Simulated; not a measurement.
System: fcc Pd. Method: r²SCAN (PAW).

Settings: plane-wave cutoff 600 eV, 28×28×28 k mesh, Fermi–Dirac smearing of 0.041 eV, no starting magnetic moments set, scalar-relativistic PAW data made under PBE.

Computed at the level's own relaxed cell.

```xyz
1
Lattice="0.0000 1.9542 1.9542 1.9542 0.0000 1.9542 1.9542 1.9542 0.0000" Properties=species:S:1:pos:R:3 pbc="T T T"
Pd     0.0000     0.0000     0.0000
```

Task: Give the elastic tensor (Voigt notation, GPa, ions relaxed, in the Cartesian axes of the cell as printed).

Result: 
```
  212.6   170.4   170.4     0.0     0.0     0.0
  170.4   212.6   170.4     0.0     0.0     0.0
  170.4   170.4   212.6     0.0     0.0     0.0
    0.0     0.0     0.0    60.1     0.0     0.0
    0.0     0.0     0.0     0.0    60.1     0.0
    0.0     0.0     0.0     0.0     0.0    60.1
```

Measured, for comparison: elastic constant C11 234 GPa, elastic constant C12 176 GPa, elastic constant C44 71.2 GPa (0 K, extrapolated to 0 K; zero-point effects included; as tabulated in Malica and Corso (2021), arXiv:2109.00459). Computed less measured: elastic constant C11 -9 %, elastic constant C12 -3 %, elastic constant C44 -16 %.
